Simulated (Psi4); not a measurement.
**C2H2O (ethenone) at M06-L/aug-cc-pVDZ**

Aim: the vertical ionisation energy of C2H2O (ethenone) at M06-L/aug-cc-pVDZ, from 2 runs. 

The calculation is run with Psi4 1.11.

3 further runs of the same task are left out: 2 that didn't finish, 1 set aside as unsound or not needed.

**What was measured.**

From NIST CCCBDB, for the gas: dipole moment 1.42 D.

How close the calculation comes is told below.

## Step 1: The molecule

The species is C2H2O (5 atoms), meant as a singlet with charge 0. As SMILES, `C=C=O`. Geometry: relaxed at PBE0-D4/def2-TZVP.

Bond lengths: C1–C2 1.307 Å, C2–O3 1.156 Å, C1–H4 1.080 Å, C1–H5 1.080 Å. Angles: C1–C2–O3 180.0°, C2–C1–H4 119.5°, C2–C1–H5 119.5°, H4–C1–H5 121.1°.

## Step 2: A single-point energy at M06-L/aug-cc-pVDZ

File c2h2o.xyz:

```xyz
5
C2H2O
C     -0.361800     0.279000    -0.270700
C      0.535300    -0.429800     0.362500
O      1.329000    -1.057000     0.922700
H     -1.204100    -0.217300    -0.729100
H     -0.248500     1.351400    -0.326800
```

File run_ase.py:

```python
import numpy as np
from ase.calculators.psi4 import Psi4
from ase.io import read

a = read('c2h2o.xyz')
calc = Psi4(atoms=a, method='m06-l', basis='aug-cc-pVDZ', memory='1600MB', num_threads=1, charge=0, multiplicity=1, label='psi4-calc')
calc.psi4.set_options({'puream': True, 'e_convergence': 1e-09, 'd_convergence': 1e-08, 'scf_type': 'pk', 'dft_radial_points': 99, 'dft_spherical_points': 590})
a.calc = calc

print(f'energy: {a.get_potential_energy():.6f} eV')
```

On the command line:

```bash
$ python run_ase.py
```

psi4-calc.dat:

```text
[...]
  Running in c1 symmetry.
[...]
  Nuclear repulsion =   58.789494011643441
[...]
  Multiplicity = 1
[...]
  Nalpha       = 11
  Nbeta        = 11
[...]
    Number of basis functions: 87
[...]
   @RKS iter   1:  -152.33598199262008   -3.03190e-01   8.34720e-03 ADIIS/DIIS
[...]
   @RKS iter  11:  -152.60599869489775   -1.67688e-12   3.85030e-09 DIIS
[...]
    Orbital Energies [Eh]
    ---------------------
    Doubly Occupied:
       1A    -19.049774     2A    -10.180234     3A    -10.066927
       4A     -1.098131     5A     -0.744795     6A     -0.510353
       7A     -0.456433     8A     -0.451405     9A     -0.421375
      10A     -0.379233    11A     -0.222867
[...]
  @RKS Final Energy:  -152.60599869489775
   => Energetics <=
    Nuclear Repulsion Energy =             58.7894940116434412
    One-Electron Energy =                -322.5304436572054101
    Two-Electron Energy =                 131.2554483180860530
    DFT Exchange-Correlation Energy =     -20.1204973674218408
    Empirical Dispersion Energy =           0.0000000000000000
    VV10 Nonlocal Energy =                  0.0000000000000000
    Total Energy =                       -152.6059986948977496
[...]
 Multipole Moments:
 ------------------------------------------------------------------------------------
     Multipole            Electronic (a.u.)      Nuclear  (a.u.)        Total (a.u.)
 ------------------------------------------------------------------------------------
 L = 1.  Multiply by 2.5417464519 to convert [e a0] to [Debye]
 Dipole X            :          1.9553361           -2.3341817           -0.3788456
 Dipole Y            :         -1.5450391            1.8444125            0.2993734
 Dipole Z            :          1.3801065           -1.6474784           -0.2673719
 Magnitude           :                                                    0.5519386
[...]
```

On the terminal:

```text
energy: -4152.620740 eV
```

Run time: 46 s. Hardware: 1 thread of AMD EPYC 7R43 (Zen 3), shared host; peak memory 0.92 GiB.

## Step 3: The doublet cation

File job.json:

```json
{
 "schema_name": "qcschema_input",
 "schema_version": 1,
 "molecule": {
  "schema_name": "qcschema_molecule",
  "schema_version": 2,
  "symbols": ["C", "C", "O", "H", "H"],
  "geometry": [-0.68370291, 0.52723359, -0.51154886, 1.01157039, -0.81220429, 0.68502572, 2.51144602, -1.99744051, 1.7436503, -2.27541923, -0.41063749, -1.37779932, -0.46959694, 2.55377588, -0.6175625],
  "molecular_charge": 1,
  "molecular_multiplicity": 2,
  "fix_symmetry": "c1",
  "fix_com": true,
  "fix_orientation": true
 },
 "driver": "energy",
 "model": {
  "method": "m06-l",
  "basis": "aug-cc-pVDZ"
 },
 "keywords": {
  "reference": "uks",
  "puream": true,
  "e_convergence": 1e-09,
  "d_convergence": 1e-08,
  "scf_type": "pk",
  "dft_radial_points": 99,
  "dft_spherical_points": 590,
  "maxiter": 200,
  "scf_properties": ["QUADRUPOLE", "LOWDIN_CHARGES", "DIPOLE"]
 }
}
```

On the command line:

```bash
$ psi4 --qcschema job.json -n 1 --memory 1600MB
```

stdout:

```text
[...]
  Running in c1 symmetry.
[...]
  Nuclear repulsion =   58.789494032139807
[...]
  Multiplicity = 2
[...]
  Nalpha       = 11
  Nbeta        = 10
[...]
    Number of basis functions: 87
[...]
   @UKS iter   1:  -152.15580050676076   -1.23008e-01   4.95604e-03 DIIS/ADIIS
[...]
   @UKS iter  13:  -152.25076001280200   -1.19371e-12   2.00092e-09 DIIS
[...]
   @S^2 Observed:                7.576970645E-01
[...]
    Orbital Energies [Eh]
    ---------------------
    Alpha Occupied:
       1A    -19.387785     2A    -10.505199     3A    -10.422319
       4A     -1.414878     5A     -1.093357     6A     -0.818187
       7A     -0.764592     8A     -0.762535     9A     -0.741878
      10A     -0.681535    11A     -0.570807
    Alpha Virtual:
      12A     -0.362141    13A     -0.286628    14A     -0.200691
      15A     -0.139886    16A     -0.133833    17A     -0.116432
      18A     -0.099047    19A     -0.088494    20A     -0.079440
      21A     -0.070945    22A     -0.066719    23A     -0.019861
      24A     -0.012854    25A      0.005321    26A      0.016881
[...]
  @UKS Final Energy:  -152.25076001280200
   => Energetics <=
    Nuclear Repulsion Energy =             58.7894940321398067
    One-Electron Energy =                -315.5765768869936778
    Two-Electron Energy =                 124.3312445964536579
    DFT Exchange-Correlation Energy =     -19.7949217544017948
    Empirical Dispersion Energy =           0.0000000000000000
    VV10 Nonlocal Energy =                  0.0000000000000000
    Total Energy =                       -152.2507600128020044
[...]
 Multipole Moments:
 ------------------------------------------------------------------------------------
     Multipole            Electronic (a.u.)      Nuclear  (a.u.)        Total (a.u.)
 ------------------------------------------------------------------------------------
 L = 1.  Multiply by 2.5417464519 to convert [e a0] to [Debye]
 Dipole X            :        -19.3792736           19.3137569           -0.0655168
 Dipole Y            :         15.5850604          -15.5462099            0.0388505
 Dipole Z            :        -13.0699010           12.9947017           -0.0751993
 Magnitude           :                                                    0.1070362
 L = 2.  Multiply by 1.3450342976 to convert [e a0^2] to [Debye ang]
 Quadrupole XX       :        -73.6000338           64.8012888           -8.7987450
 Quadrupole XY       :         47.0072786          -47.4890228           -0.4817442
[...]
```

The result, in JSON:

```text
{
 "driver": "energy",
 "model": {
  "method": "m06-l",
  "basis": "aug-cc-pVDZ"
 },
 "success": true,
 "return_result": -152.250760012802,
 "properties": {
  "calcinfo_nbasis": 87,
  "calcinfo_nmo": 87,
  "calcinfo_nalpha": 11,
  "calcinfo_nbeta": 10,
  "calcinfo_natom": 5,
  "nuclear_repulsion_energy": 58.78949403213981,
  "return_energy": -152.250760012802,
  "scf_one_electron_energy": -315.5765768869937,
  "scf_two_electron_energy": 124.33124459645366,
  "scf_xc_energy": -19.794921754401795,
  "scf_dipole_moment": [-0.06551677973168424, 0.038850532800974946, -0.07519929717279794],
  "scf_total_energy": -152.250760012802,
  "scf_iterations": 13
 }
}
```

Wall time 1.7 min (1 thread of AMD EPYC 7R43 (Zen 3), shared host); peak memory 0.9 GiB.

## Step 4: What came out

Level: M06-L/aug-cc-pVDZ.

```
                                          quantity          value
                       singlet C2H2O: total energy  -152.60600 Eh
                      singlet C2H2O: dipole moment         1.40 D
                        singlet C2H2O: HOMO energy       -6.06 eV
                        singlet C2H2O: LUMO energy       -1.77 eV
                      singlet C2H2O: HOMO–LUMO gap        4.29 eV
                      doublet cation: total energy  -152.25076 Eh
doublet cation: HOMO energy (highest over α and β)      -15.53 eV
 doublet cation: LUMO energy (lowest over α and β)      -13.05 eV
                              doublet cation: ⟨S²⟩          0.758
vertical ionisation energy (to the doublet cation)       9.667 eV
```

The vertical ionisation energy comes to 9.67 eV (933 kJ/mol). The negative HOMO energy of the first species, 6.06 eV, lies 3.60 eV below that difference. At M06-L/aug-cc-pVDZ: Experiment gives 1.42 D for the dipole moment (NIST CCCBDB), so the computed value is 0.02 D (1.2 %) too low.
